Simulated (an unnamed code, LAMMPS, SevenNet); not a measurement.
## bcc Ta, bulk modulus B0

Reference value: 198 GPa (measured, corrected for temperature and zero-point phonon effects, sources range from 194 to 203; as tabulated in Levämäki et al. (2014), arXiv:1402.3671).

```
level (code)                    value (GPa)  cell (Å³/atom)
------------------------------  -----------  --------------
Lennard-Jones uff-vdw (LAMMPS)          1.7           21.19
SevenNet-0 (SevenNet)                   197           18.30
LDA (unnamed code)                              ?           17.21
BLYP (unnamed code)                             ?           18.85
PBE (unnamed code)                            194           18.28
PBE+SOC (unnamed code)                        193           18.28
PBEsol (unnamed code)                         208           17.66
RPBE (unnamed code)                           186           18.61
PBE-D3(BJ) (unnamed code)                     206           17.73
r²SCAN (unnamed code)                         201           18.05
r²SCAN-D4 (unnamed code)                      203           17.98
PBE0 (unnamed code)                           185           18.14
```

Some entries are withheld; supply them.


- LDA (unnamed code), value (GPa): 220
- BLYP (unnamed code), value (GPa): 181

Errors against the reference: Lennard-Jones uff-vdw -99 %, SevenNet-0 -0.5 %, LDA +11.1 %, BLYP -8.6 %, PBE -2.0 %, PBE+SOC -2.5 %, PBEsol +5.1 %, RPBE -6.1 %, PBE-D3(BJ) +4.0 %, r²SCAN +1.5 %, r²SCAN-D4 +2.5 %, PBE0 -6.6 %.

Leaving aside Lennard-Jones uff-vdw, which can be fitted to such values or carry a doubt: Nearest, and too close to rank with a margin of 2.4 % (twice that across the reference) picked here for doubts on the reference and the settings: SevenNet-0 (-0.5 %), r²SCAN (+1.5 %), PBE (-2.0 %), PBE+SOC (-2.5 %), r²SCAN-D4 (+2.5 %), PBE-D3(BJ) (+4.0 %), PBEsol (+5.1 %). LDA (+11.1 %) misses by most. Within 10 %: SevenNet-0, BLYP, PBE, PBE+SOC, PBEsol, RPBE, PBE-D3(BJ), r²SCAN, r²SCAN-D4, PBE0. The lowest first-principles rung that does so: DFT without exact exchange (BLYP, PBE, PBE+SOC, PBEsol, RPBE, PBE-D3(BJ), r²SCAN, r²SCAN-D4).

Density-functional levels without +SOC have no spin–orbit coupling. Lennard-Jones uff-vdw: this is a force field's van der Waals term alone, without bonds or charges. Lennard-Jones uff-vdw: pair potentials favour close packing, so symmetry can be all that holds this lattice. Each level is taken at its own relaxed cell. Cutoffs and k meshes differ between the levels. The unnamed code's density-functional and Hartree–Fock values are scalar-relativistic unless marked +SOC, with PAW data made under PBE.

Machine-learned potentials (SevenNet-0) are trained on DFT data, which may include these solids.

Differences are worked out from the printed values.
